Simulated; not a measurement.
# Data sheet: RbH (DFT)

RbH:
```yaml
crystal:
  lattice:
    - [0.00000, 2.89319, 2.89319]
    - [2.89319, 0.00000, 2.89319]
    - [2.89319, 2.89319, 0.00000]
  atoms:
    - { symbol: Rb, position: [0.50000, 0.50000, 0.50000] }
    - { symbol: H, position: [0.00000, 0.00000, 0.00000] }
```

Space group Fm-3m (No. 225), rock salt; conventional cell a = b = c = 5.7864 Å, α = β = γ = 90.00°.

Method: the unnamed program at the LDA level (PAW). Geometry: relaxed at this level of theory. Other levels are named where they apply.

### Cell and energy

| Property | Result |
|---|---|
| Volume per atom | 24.22 Å³ |
| Density | 2.96 g/cm³ |
| Formation energy from the elements (no fitted shifts) | -0.24 eV/atom |

### Electronic structure

| Quantity | Value |
|---|---|
| Band gap | 2.43 eV (direct) |
| Valence-band maximum | at L |
| Conduction-band minimum | at L (4 equivalent valleys) |
| Electron effective mass | 0.29, 0.57, 0.57 mₑ (principal values) |
| Weight of the conduction-edge state by species (Voronoi cells) | Rb 52 %, H 48 % |
| Hole effective mass | 0.35, 1.4, 1.4 mₑ (principal values) |
| Weight of the valence-edge state by species (Voronoi cells) | H 87 %, Rb 13 % |

### Mechanics

| Item | Result |
|---|---|
| Bulk modulus (Birch–Murnaghan fit) | 14.7 GPa |
| Pressure derivative B′ | 3.8 |
| Elastic constants (relaxed ions, GPa) | C11 = 35.2, C12 = 4.5, C44 = 7.6 |
| Mechanical stability | stable (all eigenvalues of C positive) |
| Hill bulk and shear moduli | 14.7 and 10.1 GPa |
| Young's modulus | 24.6 GPa |
| Poisson's ratio | 0.22 |
| Debye temperature from the elastic constants | 210 K |

### Dielectric response

| Item | Value |
|---|---|
| Electronic dielectric constant ε∞ (DFPT) | 3.14 |
| Static dielectric constant ε0 (ions relaxed, cell fixed) | 7.80 |
| Born charges (a third of the trace) | Rb +1.03, H -1.03 e |

### Phonons

| Quantity | Value |
|---|---|
| Highest zone-centre frequency (without LO–TO term) | 59.8 meV |
| Zone-centre stability | no imaginary mode at Γ |
| Dynamical stability on the path | stable (no imaginary branch) |
| Zero-point energy | 61.4 meV/atom |
| Vibrational entropy at 300 K | 30.6 J/(K·mol of atoms) |

Measured values beside these (the calculation is for a static lattice, so differences also hold thermal and zero-point effects unless the basis says static lattice):

```tsv
quantity	measured	LDA	basis and source
ΔH_f (eV/atom)	-0.27	-0.24	room temperature; 298 K; as given in Amanda Wang, Ryan Kingsbury, Matthew McDermott et al., Scientific Reports (2021), doi:10.1038/s41598-021-94550-5
```

The first step of the workflow began from a Materials Project structure, measured or hypothetical; the Crystallography Open Database files this formula in space group No. 225, but the cells were not matched. Its standing as an ambient phase is unchecked. The cell was relaxed with LDA under the symmetry of its start. The references are the lowest solids computed at this level, not always the standard phases (solids in place of the gases). Scalar-relativistic: spin–orbit coupling is off unless named, which matters more the heavier the elements.

Potentials: the later of the program's two PAW sets.
